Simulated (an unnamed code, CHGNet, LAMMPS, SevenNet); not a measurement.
**Vacancy formation energy of bcc Nb: levels of theory against measurement**

Reference value: 2.65 ± 0.3 eV (measured, no zero-point or thermal correction, monovacancy, our sources range from 2.65 to 2.83; as tabulated in Mehl and Papaconstantopoulos (1996), arXiv:mtrl-th/9602003).

Q: What do MEAM library.meam-Nb, Morse jacobson2022, CHGNet 0.3.0, SevenNet-l3i5, PBE, r²SCAN, HSE06 give, and how far is each from the reference?

A: 
```tsv
level (code)	value (eV)	difference (eV)
MEAM library.meam-Nb (LAMMPS)	1.54	-1.11
Morse jacobson2022 (LAMMPS)	5.18	+2.53
CHGNet 0.3.0	1.46	-1.19
SevenNet-l3i5	2.70	+0.050
PBE (unnamed code)	2.81	+0.16
r²SCAN (unnamed code)	2.92	+0.27
HSE06 (unnamed code)	3.07	+0.42
```

Leaving aside Morse jacobson2022 (doubt noted below), HSE06 (doubt noted below): Once the reference is moved by up to 0.30 eV (a margin picked here for doubts on the reference and the settings, and for temperature and zero-point motion) and values within 0.033 eV count as equal, the nearest can be SevenNet-l3i5 (+0.050 eV), PBE (+0.16 eV) or r²SCAN (+0.27 eV). Farthest off among them: CHGNet 0.3.0 (-1.19 eV). Within the reference's own bar: SevenNet-l3i5, PBE, r²SCAN.

Sites in the supercell: MEAM library.meam-Nb 128, Morse jacobson2022 128, CHGNet 0.3.0 128, SevenNet-l3i5 128, PBE 54, r²SCAN 54, HSE06 54. Morse jacobson2022: pair potentials favour close packing, so symmetry can be all that holds this lattice. HSE06: the k mesh is coarse. HSE06: exact exchange on metals is sensitive to the k mesh and can open a false gap. Each level is taken at its own relaxed cell. The unnamed code's density-functional and Hartree–Fock values are scalar-relativistic unless marked +SOC, with PAW data made under PBE.

Empirical potentials (MEAM library.meam-Nb, Morse jacobson2022) are fitted to chosen data: where that held the value shown, agreement is built in, and what lay outside the fit can be far off. Machine-learned potentials (CHGNet 0.3.0, SevenNet-l3i5) are trained on DFT data: a solid inside that data is no test of them.

Differences are worked out from the printed values.

The unnamed code is an electronic-structure program.
